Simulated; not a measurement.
# C₃H₄O: single points with varied inputs

Aim: run C₃H₄O under a spread of inputs, and see what each costs and gives.

Computed with an electronic-structure code, Gaussian basis. Level: the settings change from run to run.

## Step 1: The geometry

The geometry comes from an earlier relaxation with PBE0-D4 in a triple-zeta def2 set; it is a stationary point, not always the lowest conformer.

SMILES `CC=C=O`, 8 atoms, charge 0, spin multiplicity 1.

Atoms are counted from 1 here; the program's logs count them from 0.

Bond lengths: C1–C2 1.502 Å, C1–H5 1.093 Å, C1–H6 1.093 Å, C1–H7 1.091 Å, C2–C3 1.308 Å, C2–H8 1.084 Å, C3–O4 1.160 Å. Angles: C2–C1–H5 111.1°, C2–C1–H6 111.1°, C2–C1–H7 111.3°, H5–C1–H6 107.9°, H5–C1–H7 107.7°, H6–C1–H7 107.7°, C1–C2–C3 123.5°, C1–C2–H8 121.0°, C3–C2–H8 115.6°, C2–C3–O4 179.9°.

## Step 2: r2SCAN/def2-TZVPD

The input, in.yaml:

```yaml
crystal:
  periodic: [false, false, false]
  atoms:
    - {symbol: C, position_ang: [-0.515833, 0.789992, -0.190394]}
    - {symbol: C, position_ang: [-0.075592, -0.571006, 0.267357]}
    - {symbol: C, position_ang: [1.134170, -1.034836, 0.090305]}
    - {symbol: O, position_ang: [2.208203, -1.444287, -0.067860]}
    - {symbol: H, position_ang: [-1.341007, 0.717275, -0.903696]}
    - {symbol: H, position_ang: [-0.853850, 1.398169, 0.652724]}
    - {symbol: H, position_ang: [0.298582, 1.325414, -0.679528]}
    - {symbol: H, position_ang: [-0.762673, -1.237920, 0.775290]}
basis:
  gaussian: {orbitals: def2-TZVPD}
hamiltonian: {xc: {name: r2SCAN}}
```

The run is started by

```
$ dft run in.yaml --threads 4 --pin off --events-out ev --progress --plain --max-ram 10444MiB
```

The log of the run:

```text
Functional definition: r2SCAN
  name "r2SCAN"
  cite "Furness, Kaplan, Ning, Perdew & Sun, J. Phys. Chem. Lett. 11, 8208 (2020) doi:10.1021/acs.jpclett.0c02405"
  cite "Furness, Kaplan, Ning, Perdew & Sun, J. Phys. Chem. Lett. 11, 9248 (2020) doi:10.1021/acs.jpclett.0c03077"
  parent r2scan
  parameter k0 = 0.174
  parameter k1 = 0.065
  parameter a1 = 4.9479
  exchange = r2scan_x(k0 = k0, k1 = k1, a1 = a1)
  correlation = r2scan_c
910 factors; their error is unknown
mean field evaluation 1: about -5212.5128 eV, gradient 6.4e1 eV
mean field evaluation 2: about -5203.9045 eV, gradient 8.4e1 eV
mean field evaluation 4: about -5221.2295 eV, gradient 1.0e1 eV
mean field evaluation 8: about -5221.4301 eV, gradient 2.6e-1 eV
mean field evaluation 16: about -5221.4006 eV, gradient 2.1e-4 eV
mean field -5221.40062921 eV, -191.8829339309 hartree, gradient 5.1e-6 eV, S^2 0.000000; 0 other end points of the search recorded, 0 dependent functions left out
reference -5221.40064402 eV, -191.8829344753 hartree; 15, 15 occupied and 172, 172 virtual orbitals, 910 factors
Total energy: -5221.40064402 eV, -191.8829344753 hartree
```

Run time: 1 s. Hardware: 4 threads of Intel Xeon 6975P-C, shared host.

## Step 3: RPBE/cc-pVTZ

Options: atoms shaken by 0.08 Å, relativity set to scalar.

The input, in.yaml:

```yaml
crystal:
  periodic: [false, false, false]
  atoms:
    - {symbol: C, position_ang: [-0.501148, 0.769825, -0.152298]}
    - {symbol: C, position_ang: [-0.076170, -0.455951, 0.158452]}
    - {symbol: C, position_ang: [1.050181, -1.061436, 0.143030]}
    - {symbol: O, position_ang: [2.175861, -1.405779, -0.219321]}
    - {symbol: H, position_ang: [-1.403834, 0.626932, -0.889626]}
    - {symbol: H, position_ang: [-0.898076, 1.343541, 0.703111]}
    - {symbol: H, position_ang: [0.363903, 1.489195, -0.758190]}
    - {symbol: H, position_ang: [-0.818801, -1.100089, 0.764236]}
basis:
  gaussian: {orbitals: cc-pVTZ}
hamiltonian: {xc: {name: RPBE}, pseudopotentials: {relativity: scalar}}
```

The command is unchanged.

The log of the run:

```text
Functional definition: RPBE
  name "RPBE"
  cite "Hammer, Hansen & Nørskov, Phys. Rev. B 59, 7413 (1999) doi:10.1103/PhysRevB.59.7413"
  cite "Perdew, Burke & Ernzerhof, Phys. Rev. Lett. 77, 3865 (1996) doi:10.1103/PhysRevLett.77.3865"
  parameter kappa = 0.804
  parameter beta = 0.06672455060314922
  exchange = rpbe_x(kappa = kappa, mu = beta*pi^2/3)
  correlation = pbe_c(beta = beta)
899 factors; their error is unknown
mean field evaluation 1: about -5213.9707 eV, gradient 7.2e1 eV
mean field evaluation 2: about -5184.5089 eV, gradient 1.2e2 eV
mean field evaluation 4: about -5224.4225 eV, gradient 2.4e1 eV
mean field evaluation 8: about -5225.4545 eV, gradient 1.6e-1 eV
mean field evaluation 16: about -5225.4355 eV, gradient 3.6e-4 eV
mean field -5225.43550512 eV, -192.0312128858 hartree, gradient 1.4e-5 eV, S^2 0.000000; 0 other end points of the search recorded, 0 dependent functions left out
reference -5225.43553870 eV, -192.0312141198 hartree; 15, 15 occupied and 161, 161 virtual orbitals, 899 factors
Total energy: -5225.43553870 eV, -192.0312141198 hartree
Relativity: scalar
```

Run time: 0.55 s. Hardware: 4 threads of Intel Xeon 6975P-C, shared host.

## Step 4: wB97/def2-SVP

This run has atoms shaken by 0.03 Å.

The input, in.yaml:

```yaml
crystal:
  periodic: [false, false, false]
  atoms:
    - {symbol: C, position_ang: [-0.472025, 0.799289, -0.157783]}
    - {symbol: C, position_ang: [-0.085865, -0.631571, 0.219015]}
    - {symbol: C, position_ang: [1.103373, -1.029549, 0.127078]}
    - {symbol: O, position_ang: [2.249317, -1.456471, -0.016881]}
    - {symbol: H, position_ang: [-1.345526, 0.705417, -0.965966]}
    - {symbol: H, position_ang: [-0.891029, 1.373971, 0.690055]}
    - {symbol: H, position_ang: [0.293263, 1.298675, -0.678238]}
    - {symbol: H, position_ang: [-0.782182, -1.273518, 0.778277]}
basis:
  gaussian: {orbitals: def2-SVP}
hamiltonian: {xc: {name: wB97}}
```

The command is unchanged.

The log of the run:

```text
Functional definition: wB97
  name "wB97"
  cite "Chai & Head-Gordon, J. Chem. Phys. 128, 084106 (2008) doi:10.1063/1.2834918"
  cite "Becke, J. Chem. Phys. 107, 8554 (1997) doi:10.1063/1.475007"
  parameter omega = 0.4/bohr
  parameter cx1 = 1.13116
  parameter cx2 = -2.74915
  parameter cx3 = 12.0900
  parameter cx4 = -5.71642
  parameter css1 = -2.55352
  parameter css2 = 11.8926
  parameter css3 = -26.9452
  parameter css4 = 17.0927
  parameter cos1 = 3.99051
  parameter cos2 = -17.0066
  parameter cos3 = 1.07292
  parameter cos4 = 8.88211
  # The coefficients of nought are those of the uniform gas.
  exchange = spin_sum(e_x_unif_sr(omega)*poly(b97_u_x, 1, cx1, cx2, cx3, cx4)) + exact_x_lr(omega)
  correlation = spin_sum(e_c_pw_same_spin*poly(b97_u_same, 1, css1, css2, css3, css4))
      + integral(e_c_pw_opposite_spin*poly(b97_u_opposite, 1, cos1, cos2, cos3, cos4))
849 factors; their error is unknown
252 factors; integrals over basis functions are off by at most 1.9e-5 eV
mean field evaluation 1: about -5214.1514 eV, gradient 3.6e1 eV
mean field evaluation 2: about -5214.1504 eV, gradient 4.0e1 eV
mean field evaluation 4: about -5216.7634 eV, gradient 2.0e0 eV
mean field evaluation 8: about -5216.7829 eV, gradient 6.0e-2 eV
mean field evaluation 16: about -5216.7428 eV, gradient 2.0e-4 eV
mean field -5216.74282251 eV, -191.7117626921 hartree, gradient 5.4e-5 eV, S^2 0.000000; 0 other end points of the search recorded, 0 dependent functions left out
reference -5216.74281583 eV, -191.7117624464 hartree; 15, 15 occupied and 61, 61 virtual orbitals, 849 factors
Total energy: -5216.74281583 eV, -191.7117624464 hartree
```

Wall time 0.65 s (4 threads of Intel Xeon 6975P-C, shared host).

## Step 5: HSE06/6-31G

This run has unrestricted orbitals, density fitting with def2-universal-jkfit.

The input, in.yaml:

```yaml
crystal:
  periodic: [false, false, false]
  atoms:
    - {symbol: C, position_ang: [-0.515833, 0.789992, -0.190394]}
    - {symbol: C, position_ang: [-0.075592, -0.571006, 0.267357]}
    - {symbol: C, position_ang: [1.134170, -1.034836, 0.090305]}
    - {symbol: O, position_ang: [2.208203, -1.444287, -0.067860]}
    - {symbol: H, position_ang: [-1.341007, 0.717275, -0.903696]}
    - {symbol: H, position_ang: [-0.853850, 1.398169, 0.652724]}
    - {symbol: H, position_ang: [0.298582, 1.325414, -0.679528]}
    - {symbol: H, position_ang: [-0.762673, -1.237920, 0.775290]}
basis:
  gaussian: {orbitals: 6-31G, fitting: {mean_field: def2-universal-jkfit}}
magnetization: {spin_polarized: true, initial_magnetization: 0}
hamiltonian: {xc: {name: HSE06}}
output: {forces: true}
```

Same command.

The log of the run:

```text
Functional definition: HSE06
  name "HSE06"
  cite "Heyd, Scuseria & Ernzerhof, J. Chem. Phys. 118, 8207 (2003) doi:10.1063/1.1564060"
  cite "Krukau, Vydrov, Izmaylov & Scuseria, J. Chem. Phys. 125, 224106 (2006) doi:10.1063/1.2404663"
  cite "Heyd & Scuseria, J. Chem. Phys. 120, 7274 (2004) doi:10.1063/1.1668634"
  cite "Ernzerhof & Perdew, J. Chem. Phys. 109, 3313 (1998) doi:10.1063/1.476928"
  cite "Perdew, Burke & Ernzerhof, Phys. Rev. Lett. 77, 3865 (1996) doi:10.1103/PhysRevLett.77.3865"
  parent pbe
  parameter a = 0.25
  parameter omega = 0.11/bohr
  # The whole range is PBE's own exchange, as in plane waves. The composition of these papers is wPBEh.
  exchange = pbe_x - a*pbe_x_sr(omega) + a*exact_x_sr(omega)
  correlation = pbe_c
374 factors; integrals over basis functions are off by at most 4.2e-2 eV
374 factors; integrals over basis functions are off by at most 1.8e-7 eV
mean field evaluation 1: about -5209.3714 eV, gradient 3.3e1 eV
mean field evaluation 2: about -5205.9251 eV, gradient 4.3e1 eV
mean field evaluation 4: about -5214.0575 eV, gradient 2.5e0 eV
mean field evaluation 8: about -5214.0818 eV, gradient 2.8e-2 eV
mean field -5214.08182515 eV, -191.6139728428 hartree, gradient 6.3e-5 eV, S^2 0.000000; 0 other end points of the search recorded, 0 dependent functions left out
the calculation of the forces begins
reference -5214.08184196 eV, -191.6139734603 hartree; 15, 15 occupied and 29, 29 virtual orbitals, 374 factors
Total energy: -5214.08184196 eV, -191.6139734603 hartree
Atom 0 at    -0.515833     0.789992    -0.190394 Å, force    -0.076615     0.009057     0.020326 eV/Å
Atom 1 at    -0.075592    -0.571006     0.267357 Å, force    -0.250214    -0.017872     0.086275 eV/Å
Atom 2 at     1.134170    -1.034836     0.090305 Å, force    -2.473145     0.955635     0.358679 eV/Å
Atom 3 at     2.208203    -1.444287    -0.067860 Å, force     3.016481    -1.156937    -0.441150 eV/Å
Atom 4 at    -1.341007     0.717275    -0.903696 Å, force    -0.089278     0.006276    -0.071858 eV/Å
Atom 5 at    -0.853850     1.398169     0.652724 Å, force    -0.042052     0.072360     0.078577 eV/Å
Atom 6 at     0.298582     1.325414    -0.679528 Å, force     0.068109     0.081861    -0.057179 eV/Å
Atom 7 at    -0.762673    -1.237920     0.775290 Å, force    -0.153285     0.049620     0.026330 eV/Å
Dipole moment:    -0.385099     0.185476     0.039774 e Å
```

Run time: 0.4 s. Hardware: 4 threads of Intel Xeon 6975P-C, shared host.

Largest force 3.261 eV/Å, dipole 2.06 D, ⟨S²⟩ 0.000.

## Step 6: wB97X/def2-TZVPP

Set apart from the defaults: a grid of angular degree 23.

in.yaml, as its differences from that of step 5:

```diff
@@ -12,5 +12,4 @@
 basis:
-  gaussian: {orbitals: 6-31G, fitting: {mean_field: def2-universal-jkfit}}
-magnetization: {spin_polarized: true, initial_magnetization: 0}
-hamiltonian: {xc: {name: HSE06}}
+  gaussian: {orbitals: def2-TZVPP, final_grid: {core_spheres: 8, valence_spheres: 7, degree: 23}}
+hamiltonian: {xc: {name: wB97X}}
 output: {forces: true}
```

Launched as before.

The log of the run:

```text
Functional definition: wB97X
  name "wB97X"
  cite "Chai & Head-Gordon, J. Chem. Phys. 128, 084106 (2008) doi:10.1063/1.2834918"
  cite "Becke, J. Chem. Phys. 107, 8554 (1997) doi:10.1063/1.475007"
  parameter omega = 0.3/bohr
  parameter cx = 0.157706
  parameter cx1 = 0.726479
  parameter cx2 = 1.04760
  parameter cx3 = -5.70635
  parameter cx4 = 13.2794
  parameter css1 = -4.33879
  parameter css2 = 18.2308
  parameter css3 = -31.7430
  parameter css4 = 17.2901
  parameter cos1 = 2.37031
  parameter cos2 = -11.3995
  parameter cos3 = 6.58405
  parameter cos4 = -3.78132
  # The coefficients of nought are those of the uniform gas.
  exchange = spin_sum(e_x_unif_sr(omega)*poly(b97_u_x, 1 - cx, cx1, cx2, cx3, cx4)) + cx*exact_x_sr(omega)
      + exact_x_lr(omega)
  correlation = spin_sum(e_c_pw_same_spin*poly(b97_u_same, 1, css1, css2, css3, css4))
      + integral(e_c_pw_opposite_spin*poly(b97_u_opposite, 1, cos1, cos2, cos3, cos4))
927 factors; their error is unknown
228 factors; integrals over basis functions are off by at most 1.1e-5 eV
mean field evaluation 1: about -5219.2123 eV, gradient 4.4e1 eV
mean field evaluation 2: about -5220.1550 eV, gradient 4.1e1 eV
mean field evaluation 4: about -5222.8862 eV, gradient 2.6e0 eV
mean field evaluation 8: about -5222.9094 eV, gradient 6.1e-2 eV
mean field evaluation 16: about -5222.9059 eV, gradient 1.6e-4 eV
mean field -5222.90585472 eV, -191.9382499482 hartree, gradient 7.6e-5 eV, S^2 0.000000; 0 other end points of the search recorded, 0 dependent functions left out
the calculation of the forces begins
reference -5222.90583158 eV, -191.9382490977 hartree; 15, 15 occupied and 165, 165 virtual orbitals, 927 factors
Total energy: -5222.90583158 eV, -191.9382490977 hartree
Atom 0 at    -0.515833     0.789992    -0.190394 Å, force    -0.083575     0.179744    -0.052175 eV/Å
Atom 1 at    -0.075592    -0.571006     0.267357 Å, force    -0.042237    -0.156465     0.081470 eV/Å
Atom 2 at     1.134170    -1.034836     0.090305 Å, force     0.066520    -0.020268    -0.011890 eV/Å
Atom 3 at     2.208203    -1.444287    -0.067860 Å, force    -0.061069     0.021430     0.009886 eV/Å
Atom 4 at    -1.341007     0.717275    -0.903696 Å, force     0.063067    -0.001654     0.040613 eV/Å
Atom 5 at    -0.853850     1.398169     0.652724 Å, force     0.034317    -0.041672    -0.052007 eV/Å
Atom 6 at     0.298582     1.325414    -0.679528 Å, force    -0.036833    -0.017924     0.019230 eV/Å
Atom 7 at    -0.762673    -1.237920     0.775290 Å, force     0.059810     0.036811    -0.035127 eV/Å
Dipole moment:    -0.340660     0.170822     0.032223 e Å
```

Run time: 1.1 s. Hardware: 4 threads of Intel Xeon 6975P-C, shared host.

Largest force 0.205 eV/Å, dipole 1.84 D.

(Part 1 of 2 ends here.)
